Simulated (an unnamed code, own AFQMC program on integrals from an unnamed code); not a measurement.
# SiNH (triplet): quantum Monte Carlo beside coupled cluster at distance Si1–N2 = 1.701 Å, cc-pVDZ

How near does AFQMC come to the top of the ladder for SiNH (triplet)?

Computed with the unnamed code, Gaussian basis, and an in-house AFQMC program on its integrals; all values are calculated. Level: cc-pVDZ, frozen cores.

The runs, in order: PBE (unrestricted); r2SCAN (unrestricted); PBE0 (unrestricted); B3LYP (unrestricted); wB97M-V (unrestricted); B2PLYP (unrestricted); CCSD(T) on UHF; CCSDT(Q) on UHF; Phaseless AFQMC, CISD trial on UHF; Phaseless AFQMC, single-determinant trial on UHF; Free-projection AFQMC, CISD trial on UHF; Phaseless AFQMC, CISD trial on UHF; Phaseless AFQMC, single-determinant trial on UHF.

4 further runs of the same task are left out: 4 that didn't finish.

### 1 The geometry

The geometry derives from a PBE0/def2-TZVP stationary point (not a proven minimum). One bond is set to the value named and the two fragments are kept rigid.

3 atoms, charge 0, spin multiplicity 3.

Atoms are counted from 1 here; the program's logs count them from 0.

Bond lengths: Si1–N2 1.701 Å, N2–H3 1.020 Å. Angles: Si1–N2–H3 125.4°.

### 2 PBE (unrestricted)

in.yaml

```yaml
crystal:
  periodic: [false, false, false]
  atoms:
    - {symbol: Si, position_ang: [0.000000, 0.032951, 0.605869]}
    - {symbol: N, position_ang: [0.000000, -0.113788, -1.088955]}
    - {symbol: H, position_ang: [0.000000, 0.663088, -1.749585]}
basis:
  gaussian: {orbitals: cc-pVDZ}
magnetization: {spin_polarized: true, initial_magnetization: 2}
hamiltonian: {xc: {name: PBE}}
output: {orbitals: {seedname: orbitals}}
```

Launch:

```console
$ dft run in.yaml --threads 1 --pin off --events-out ev --progress --plain --max-ram 1382MiB
```

What it wrote:

```text
Functional definition: PBE
  name "PBE"
  cite "Perdew, Burke & Ernzerhof, Phys. Rev. Lett. 77, 3865 (1996) doi:10.1103/PhysRevLett.77.3865"
  parent pbe
  parameter kappa = 0.804
  parameter beta = 0.06672455060314922
  exchange = pbe_x(kappa = kappa, mu = beta*pi^2/3)
  correlation = pbe_c(beta = beta)
365 factors; integrals over basis functions are off by at most 1.2e-3 eV
mean field evaluation 1: about -9361.4841 eV, gradient 5.0e1 eV
mean field evaluation 2: about -9250.6865 eV, gradient 1.1e2 eV
mean field evaluation 4: about -9369.0601 eV, gradient 2.6e1 eV
mean field evaluation 8: about -9374.0409 eV, gradient 7.7e-2 eV
mean field evaluation 16: about -9374.0399 eV, gradient 1.3e-4 eV
mean field evaluation 32: about -9371.9357 eV, gradient 7.3e0 eV
mean field evaluation 64: about -9373.3795 eV, gradient 6.2e-1 eV
mean field evaluation 96: about -9374.0399 eV, gradient 1.2e-5 eV
mean field -9374.03994125 eV, -344.4896138884 hartree, gradient 1.2e-5 eV, S^2 2.003200; 14 other end points of the search recorded, 0 dependent functions left out
reference -9374.03996629 eV, -344.4896148088 hartree; 12, 10 occupied and 25, 27 virtual orbitals, 365 factors
Total energy: -9374.03996629 eV, -344.4896148088 hartree
```

Wall time 3.3 s (1 thread of Arm Neoverse V2, shared host).

From the report: ⟨S²⟩ of the determinant 2.003 (pure triplet: 2.00).

### 3 r2SCAN (unrestricted)

in.yaml, as its differences from that of step 2:

```diff
@@ -9,3 +9,2 @@
 magnetization: {spin_polarized: true, initial_magnetization: 2}
-hamiltonian: {xc: {name: PBE}}
-output: {orbitals: {seedname: orbitals}}
+hamiltonian: {xc: {name: r2SCAN}}
```

The command is unchanged.

What it wrote, shortened:

```text
Functional definition: r2SCAN
  name "r2SCAN"
  cite "Furness, Kaplan, Ning, Perdew & Sun, J. Phys. Chem. Lett. 11, 8208 (2020) doi:10.1021/acs.jpclett.0c02405"
  cite "Furness, Kaplan, Ning, Perdew & Sun, J. Phys. Chem. Lett. 11, 9248 (2020) doi:10.1021/acs.jpclett.0c03077"
  parent r2scan
[...]
365 factors; integrals over basis functions are off by at most 1.2e-3 eV
[...]
mean field -9378.23914280 eV, -344.6439316991 hartree, gradient 1.1e-5 eV, S^2 2.009109; 13 other end points of the search recorded, 0 dependent functions left out
reference -9378.23915108 eV, -344.6439320033 hartree; 12, 10 occupied and 25, 27 virtual orbitals, 365 factors
Total energy: -9378.23915108 eV, -344.6439320033 hartree
```

Wall time 8 s (1 thread of Arm Neoverse V2, shared host).

From the report: ⟨S²⟩ of the determinant 2.009 (pure triplet: 2.00).

### 4 PBE0 (unrestricted)

in.yaml, as its differences from that of step 3:

```diff
@@ -9,2 +9,3 @@
 magnetization: {spin_polarized: true, initial_magnetization: 2}
-hamiltonian: {xc: {name: r2SCAN}}
+hamiltonian: {xc: {name: PBE0}}
+output: {orbitals: {seedname: orbitals}}
```

Same command.

What it wrote, shortened:

```text
Functional definition: PBE0
  name "PBE0"
  cite "Adamo & Barone, J. Chem. Phys. 110, 6158 (1999) doi:10.1063/1.478522"
  cite "Perdew, Burke & Ernzerhof, Phys. Rev. Lett. 77, 3865 (1996) doi:10.1103/PhysRevLett.77.3865"
  parent pbe
[...]
365 factors; integrals over basis functions are off by at most 1.2e-3 eV
[...]
mean field -9374.68229289 eV, -344.5132198758 hartree, gradient 9.4e-6 eV, S^2 2.005983; 2 other end points of the search recorded, 0 dependent functions left out
reference -9374.68231152 eV, -344.5132205606 hartree; 12, 10 occupied and 25, 27 virtual orbitals, 365 factors
Total energy: -9374.68231152 eV, -344.5132205606 hartree
```

Run time: 1.6 s. Hardware: 1 thread of Arm Neoverse V2, shared host.

From the report: ⟨S²⟩ of the determinant 2.006 (pure triplet: 2.00).

### 5 B3LYP (unrestricted)

in.yaml, as its differences from that of step 4:

```diff
@@ -9,3 +9,2 @@
 magnetization: {spin_polarized: true, initial_magnetization: 2}
-hamiltonian: {xc: {name: PBE0}}
-output: {orbitals: {seedname: orbitals}}
+hamiltonian: {xc: {name: B3LYP}}
```

Launched as before.

What it wrote, shortened:

```text
Functional definition: B3LYP
  name "B3LYP"
  cite "Stephens, Devlin, Chabalowski & Frisch, J. Phys. Chem. 98, 11623 (1994) doi:10.1021/j100096a001"
  cite "Becke, Phys. Rev. A 38, 3098 (1988) doi:10.1103/PhysRevA.38.3098"
  cite "Lee, Yang & Parr, Phys. Rev. B 37, 785 (1988) doi:10.1103/PhysRevB.37.785"
  cite "Vosko, Wilk & Nusair, Can. J. Phys. 58, 1200 (1980) doi:10.1139/p80-159"
[...]
365 factors; integrals over basis functions are off by at most 1.2e-3 eV
[...]
mean field -9380.28502138 eV, -344.7191163500 hartree, gradient 1.5e-6 eV, S^2 2.005201; 2 other end points of the search recorded, 0 dependent functions left out
reference -9380.28518782 eV, -344.7191224667 hartree; 12, 10 occupied and 25, 27 virtual orbitals, 365 factors
Total energy: -9380.28518782 eV, -344.7191224667 hartree
```

Wall time 1.4 s (1 thread of Arm Neoverse V2, shared host).

From the report: ⟨S²⟩ of the determinant 2.005 (pure triplet: 2.00).

### 6 wB97M-V (unrestricted)

in.yaml, as its differences from that of step 5:

```diff
@@ -9,2 +9,3 @@
 magnetization: {spin_polarized: true, initial_magnetization: 2}
-hamiltonian: {xc: {name: B3LYP}}
+hamiltonian: {xc: {name: wB97M-V}}
+output: {orbitals: {seedname: orbitals}}
```

The command is unchanged.

What it wrote, shortened:

```text
Functional definition: wB97M-V
  name "wB97M-V"
  cite "Mardirossian & Head-Gordon, J. Chem. Phys. 144, 214110 (2016) doi:10.1063/1.4952647"
  cite "Becke, J. Chem. Phys. 107, 8554 (1997) doi:10.1063/1.475007"
  cite "Vydrov & Van Voorhis, J. Chem. Phys. 133, 244103 (2010) doi:10.1063/1.3521275"
  # Of w^i u^j: cxij and so on, Table III.
[...]
  gx(w, u) = 1 - cx + cx01*u + cx10*w
  gss(w, u) = css00 + css04*u^4 + css10*w + css20*w^2 + css43*w^4*u^3
  gos(w, u) = cos00 + cos10*w + (cos20 + cos21*u)*w^2 + (cos60 + cos61*u)*w^6
[...]
      + integral(e_c_pw_mod_opposite_spin*gos(b97_w_opposite, b97_u_opposite)) + vv10(b, c)
365 factors; integrals over basis functions are off by at most 1.2e-3 eV
113 factors; integrals over basis functions are off by at most 9.8e-6 eV
[...]
mean field -9378.60170253 eV, -344.6572555234 hartree, gradient 8.5e-6 eV, S^2 2.004142; 2 other end points of the search recorded, 0 dependent functions left out
reference -9378.60172998 eV, -344.6572565322 hartree; 12, 10 occupied and 25, 27 virtual orbitals, 365 factors
Total energy: -9378.60172998 eV, -344.6572565322 hartree
```

It took 7.5 s on 1 thread of Arm Neoverse V2, shared host.

From the report: ⟨S²⟩ of the determinant 2.004 (pure triplet: 2.00).

### 7 B2PLYP (unrestricted)

in.yaml, as its differences from that of step 6:

```diff
@@ -9,3 +9,3 @@
 magnetization: {spin_polarized: true, initial_magnetization: 2}
-hamiltonian: {xc: {name: wB97M-V}}
-output: {orbitals: {seedname: orbitals}}
+hamiltonian: {xc: {name: B2PLYP}}
+correlation: {electrons: outside_noble_gas}
```

Launched as before.

What it wrote, shortened:

```text
Functional definition: B2PLYP
  name "B2PLYP"
  cite "Grimme, J. Chem. Phys. 124, 034108 (2006) doi:10.1063/1.2148954"
  cite "Becke, Phys. Rev. A 38, 3098 (1988) doi:10.1103/PhysRevA.38.3098"
  cite "Lee, Yang & Parr, Phys. Rev. B 37, 785 (1988) doi:10.1103/PhysRevB.37.785"
[...]
365 factors; integrals over basis functions are off by at most 1.2e-3 eV
[...]
mean field -9372.97472121 eV, -344.4504677742 hartree, gradient 4.1e-6 eV, S^2 2.020080; 9 other end points of the search recorded, 0 dependent functions left out
6 core orbitals not correlated: weight in the atoms' cores, before any rotation towards them, 1.000 or more for the frozen orbitals, at most 0.000 for the correlated occupied ones
reference -9372.97482699 eV, -344.4504716615 hartree; 6, 4 occupied and 25, 27 virtual orbitals, 365 factors
second order -6.79961833 eV of doubles, -0.00000000 eV of singles
Total energy: -9374.81072394 eV, -344.5179396300 hartree
```

Run time: 5.5 s. Hardware: 1 thread of Arm Neoverse V2, shared host.

From the report: ⟨S²⟩ of the determinant 2.020 (pure triplet: 2.00).

### 8 CCSD(T) on UHF

in.yaml, as its differences from that of step 7:

```diff
@@ -9,3 +9,2 @@
 magnetization: {spin_polarized: true, initial_magnetization: 2}
-hamiltonian: {xc: {name: B2PLYP}}
-correlation: {electrons: outside_noble_gas}
+correlation: {method: ccsd_t, electrons: outside_noble_gas, hamiltonian_folder: ham}
```

Launched as before.

What it wrote, shortened:

```text
Functional definition: HF
  name "HF"
  cite "Fock, Z. Phys. 61, 126 (1930) doi:10.1007/BF01340294"
  parent pbe
[...]
365 factors; integrals over basis functions are off by at most 1.2e-3 eV
[...]
mean field -9356.80318824 eV, -343.8561748989 hartree, gradient 6.5e-6 eV, S^2 2.053500; 23 other end points of the search recorded, 0 dependent functions left out
determinant -9356.80318824 eV, -343.8561748989 hartree, with singles and doubles -9362.87863280 eV, -344.0794433685 hartree
determinant -9356.70810538 eV, -343.8526806683 hartree, with singles and doubles -9362.74920989 eV, -344.0746871639 hartree
determinant -9356.69412616 eV, -343.8521669413 hartree, with singles and doubles -9362.70237015 eV, -344.0729658353 hartree
determinant -9356.69285076 eV, -343.8521200713 hartree, with singles and doubles -9362.97784073 eV, -344.0830891925 hartree
[...]
determinant -9356.80318824 eV, -343.8561748989 hartree, with singles and doubles -9362.93645180 eV, -344.0815681775 hartree
determinant -9356.70810538 eV, -343.8526806683 hartree, with singles and doubles -9362.74982561 eV, -344.0747097914 hartree
determinant -9356.69412616 eV, -343.8521669413 hartree, with singles and doubles -9362.70728060 eV, -344.0731462910 hartree
determinant -9356.69285076 eV, -343.8521200713 hartree, with singles and doubles -9362.99342425 eV, -344.0836618763 hartree
6 core orbitals not correlated: weight in the atoms' cores, before any rotation towards them, 1.000 or more for the frozen orbitals, at most 0.000 for the correlated occupied ones
reference -9356.69285076 eV, -343.8521200713 hartree; 6, 4 occupied and 25, 27 virtual orbitals, 365 factors
second order -5.36552696 eV of doubles, -0.00000000 eV of singles
cycle   1  -6.30057225 eV  change    1.2e-6 eV  update   3.9e-6
perturbative correction -0.23052042 eV, -0.0084714694 hartree
Total energy: -9363.22394343 eV, -344.0921333000 hartree
```

Run time: 6.5 s. Hardware: 1 thread of Arm Neoverse V2, shared host.

From the report: ⟨S²⟩ of the determinant 2.025 (pure triplet: 2.00); correlation -6.5311 eV; T1 0.056; largest double amplitude 0.08.

This run also writes the integrals to the folder ham.

### 9 CCSDT(Q) on UHF

in.yaml, as its differences from that of step 8:

```diff
@@ -9,2 +9,2 @@
 magnetization: {spin_polarized: true, initial_magnetization: 2}
-correlation: {method: ccsd_t, electrons: outside_noble_gas, hamiltonian_folder: ham}
+correlation: {method: ccsdt_q, electrons: outside_noble_gas}
```

Launched as before.

What it wrote, shortened:

```text
Functional definition: HF
  name "HF"
  cite "Fock, Z. Phys. 61, 126 (1930) doi:10.1007/BF01340294"
  parent pbe
[...]
687 factors; integrals over basis functions are off by at most 1.8e-7 eV
[...]
mean field -9356.80325257 eV, -343.8561772629 hartree, gradient 1.6e-6 eV, S^2 2.053502; 23 other end points of the search recorded, 0 dependent functions left out
determinant -9356.80325257 eV, -343.8561772629 hartree, with singles and doubles -9362.87869937 eV, -344.0794458145 hartree
determinant -9356.70817298 eV, -343.8526831526 hartree, with singles and doubles -9362.74927948 eV, -344.0746897216 hartree
determinant -9356.69419327 eV, -343.8521694077 hartree, with singles and doubles -9362.70244281 eV, -344.0729685055 hartree
determinant -9356.69291197 eV, -343.8521223206 hartree, with singles and doubles -9362.97790361 eV, -344.0830915032 hartree
[...]
determinant -9356.70817298 eV, -343.8526831526 hartree, with singles and doubles -9362.74989519 eV, -344.0747123486 hartree
determinant -9356.69419327 eV, -343.8521694077 hartree, with singles and doubles -9362.70735292 eV, -344.0731489489 hartree
determinant -9356.69291197 eV, -343.8521223206 hartree, with singles and doubles -9362.99348615 eV, -344.0836641509 hartree
6 core orbitals not correlated: weight in the atoms' cores, before any rotation towards them, 1.000 or more for the frozen orbitals, at most 0.000 for the correlated occupied ones
reference -9356.69291197 eV, -343.8521223206 hartree; 6, 4 occupied and 25, 27 virtual orbitals, 687 factors
second order -5.36554332 eV of doubles, -0.00000000 eV of singles
cycle   1  -5.86215813 eV  change   -5.0e-1 eV  update   9.5e-2
[...]
cycle  37  -6.62499761 eV  change   -1.6e-7 eV  update   1.4e-7
perturbative correction -0.04346186 eV, -0.0015971939 hartree
Total energy: -9363.36137143 eV, -344.0971836859 hartree
```

It took 21 s on 1 thread of Arm Neoverse V2, shared host.

From the report: ⟨S²⟩ of the determinant 2.025 (pure triplet: 2.00); correlation -6.6685 eV; T1 0.065; largest double amplitude 0.28.

### 10 Phaseless AFQMC, CISD trial on UHF

It reads the integrals that the CCSD(T) run on this determinant wrote.

Launch:

```console
$ afqmc ham --method phaseless --trial cisd --walkers 60 --populations 1 --least-time 40 --time-step 0.005 --steps-per-block 50 --equilibration-blocks 28 --max-blocks 300 --target-error 0.00038 --factor-cut 1e-05 --start spin_pure --seed 2894 --release-times 0.24,0.51,0.99,1.62,2.4 --release-step 0.03 --release-every 4 --taylor-order 6
```

What it wrote:

```text
orbitals 31  electrons 6 4  factors 228 of 365
reference energy -343.85212007 Eh
CCSD correlation -0.23154136 Eh in 18 cycles, weight of the determinant in the CISD state 0.8247
energy of the start -344.082658 Eh
 block  time / (1/Eh)  mean weight  energy / Eh
     1     0.250  0.9986  -344.081067
     2     0.500  0.9996  -344.081436
     3     0.750  0.9993  -344.083097
     4     1.000  0.9995  -344.083202
     5     1.250  0.9983  -344.092974
     6     1.500  1.0009  -344.091690
     7     1.750  0.9982  -344.093280
     8     2.000  0.9995  -344.087650
     9     2.250  1.0003  -344.089252
    10     2.500  1.0000  -344.087128
    17     4.250  0.9997  -344.093921
    25     6.250  0.9990  -344.098491
    33     8.250  0.9993  -344.093687
    41    10.250  0.9980  -344.097267
    49    12.250  1.0016  -344.103352
    57    14.250  1.0012  -344.089974
    65    16.250  1.0013  -344.099258
    73    18.250  1.0002  -344.095819
    81    20.250  1.0001  -344.096000
    89    22.250  1.0001  -344.098421
    97    24.250  1.0009  -344.088355
   105    26.250  1.0020  -344.097070
   113    28.250  0.9988  -344.097069
   121    30.250  1.0025  -344.090122
   129    32.250  1.0019  -344.090693
   137    34.250  1.0001  -344.087905
   145    36.250  1.0007  -344.094999
   153    38.250  1.0025  -344.092956
   161    40.250  0.9995  -344.096987
   169    42.250  0.9996  -344.089968
   177    44.250  1.0000  -344.089659
   185    46.250  0.9980  -344.106127
   193    48.250  0.9980  -344.099596
   201    50.250  0.9999  -344.092759
   209    52.250  1.0008  -344.093850
   217    54.250  0.9999  -344.092617
   225    56.250  0.9973  -344.096131
   233    58.250  1.0022  -344.087786
   241    60.250  0.9999  -344.093275
   249    62.250  1.0011  -344.102258
   257    64.250  0.9996  -344.100812
   265    66.250  0.9944  -344.078732
   273    68.250  0.9959  -344.103859
   281    70.250  0.9991  -344.095823
   289    72.250  1.0020  -344.094912
   297    74.250  0.9999  -344.094311
   305    76.250  1.0024  -344.103822
   313    78.250  0.9982  -344.102904
   321    80.250  0.9982  -344.104444
blocks merged  error / Eh  count
     1  0.000408  300
     2  0.000503  150
     4  0.000595  75
     8  0.000645  37
    16  0.000754  18
    32  0.000568  9
released: time / (1/Eh)  energy / Eh  error  mean overlap
  0.24  -344.095914  0.000792  1.0012
  0.51  -344.095265  0.000690  1.0055
  0.99  -344.095794  0.000979  0.9962
  1.62  -344.095045  0.000808  1.0105
  2.40  -344.093365  0.001087  1.0217
energy -344.095483 +/- 0.000754 Eh
```

Energy -9363.3151 ± 0.0205 eV. Caveats: constraint bias not in the error; error above the target.

### 11 Phaseless AFQMC, single-determinant trial on UHF

It reads the integrals that the CCSD(T) run on this determinant wrote.

Launch:

```console
$ afqmc ham --method phaseless --trial hf --walkers 120 --populations 1 --least-time 40 --time-step 0.005 --steps-per-block 20 --equilibration-blocks 112 --max-blocks 600 --target-error 0.00114 --factor-cut 1e-05 --start spin_pure --seed 350 --taylor-order 6
```

What it wrote:

```text
orbitals 31  electrons 6 4  factors 228 of 365
reference energy -343.85212007 Eh
CCSD correlation -0.23154136 Eh in 18 cycles, weight of the determinant in the CISD state 0.8247
energy of the start -343.852605 Eh
 block  time / (1/Eh)  mean weight  energy / Eh
     1     0.100  1.0003  -343.909901
     2     0.200  1.0027  -343.950645
     3     0.300  1.0010  -343.968947
     4     0.400  1.0008  -343.986639
     5     0.500  1.0010  -344.002605
     6     0.600  1.0018  -344.038117
     7     0.700  1.0027  -344.061608
     8     0.800  1.0012  -344.083753
     9     0.900  0.9993  -344.056756
    10     1.000  1.0011  -344.034768
    18     1.800  0.9990  -344.076612
    35     3.500  1.0003  -344.098345
    52     5.200  1.0003  -344.088633
    69     6.900  0.9933  -344.103704
    86     8.600  1.0003  -344.130078
   103    10.300  1.0039  -344.137340
   120    12.000  0.9984  -344.106997
   137    13.700  0.9999  -344.082158
   154    15.400  1.0014  -344.088788
   171    17.100  0.9992  -344.070457
   188    18.800  1.0013  -344.083473
   205    20.500  0.9980  -344.081759
   222    22.200  0.9985  -344.086629
   239    23.900  0.9998  -344.099060
   256    25.600  1.0016  -344.083461
   273    27.300  1.0009  -344.088712
   290    29.000  1.0015  -344.088416
   307    30.700  0.9998  -344.141979
   324    32.400  0.9985  -344.093741
   341    34.100  1.0020  -344.110582
   358    35.800  0.9996  -344.108164
   375    37.500  0.9991  -344.098667
   392    39.200  1.0015  -344.079430
   409    40.900  1.0011  -344.068418
   426    42.600  1.0009  -344.066153
   443    44.300  0.9987  -344.090223
   460    46.000  1.0003  -344.051945
   477    47.700  1.0009  -344.096307
   494    49.400  0.9993  -344.044433
   511    51.100  1.0003  -344.056157
   528    52.800  0.9999  -344.118253
   545    54.500  0.9984  -344.093450
   562    56.200  0.9993  -344.097855
   579    57.900  0.9989  -344.134788
   596    59.600  0.9993  -344.087686
   613    61.300  0.9996  -344.092343
   630    63.000  1.0003  -344.122088
   647    64.700  1.0005  -344.071507
   664    66.400  1.0011  -344.087995
   681    68.100  1.0016  -344.072185
   698    69.800  1.0010  -344.127234
blocks merged  error / Eh  count
     1  0.000824  600
     2  0.001089  300
     4  0.001405  150
     8  0.001756  75
    16  0.002176  37
    32  0.002486  18
    64  0.003147  9
energy -344.089651 +/- 0.002486 Eh
```

Energy -9363.1564 ± 0.0677 eV. Caveats: constraint bias not in the error; error above the target. The error still grows with block length (0.0592 to 0.0856 eV), so the bar may be too small.

### 12 Free-projection AFQMC, CISD trial on UHF

It reads the integrals that the CCSD(T) run on this determinant wrote.

Launch:

```console
$ afqmc ham --method free --trial cisd --walkers 60 --time-step 0.03 --max-blocks 80 --target-error 0.00038 --factor-cut 1e-05 --seed 930 --times 0,0.21,0.42,0.81,1.2,1.8,2.4,3 --taylor-order 8
```

What it wrote:

```text
orbitals 31  electrons 6 4  factors 228 of 365
reference energy -343.85212007 Eh
CCSD correlation -0.23154136 Eh in 18 cycles, weight of the determinant in the CISD state 0.8247
repeat  energy at the last time / Eh  error
    10  -344.097655  0.003511
    20  -344.097645  0.001865
    30  -344.095902  0.001427
    40  -344.095561  0.001131
    50  -344.095404  0.000930
    60  -344.094732  0.000855
    70  -344.094894  0.000835
    80  -344.095113  0.000756
time / (1/Eh)  energy / Eh  error  mean overlap
  0.00  -344.083208  0.000280  1.2122
  0.21  -344.088077  0.000315  1.2079
  0.42  -344.089894  0.000264  1.2169
  0.81  -344.091931  0.000387  1.2114
  1.20  -344.093291  0.000446  1.2088
  1.80  -344.093480  0.000579  1.2252
  2.40  -344.094388  0.000576  1.2259
  3.00  -344.095113  0.000756  1.2112
energy -344.095113 +/- 0.000756 Eh
```

Energy -9363.3050 ± 0.0206 eV. Caveats: remainder of the start not in the error; error above the target.

(Part 1 of 2 ends here.)
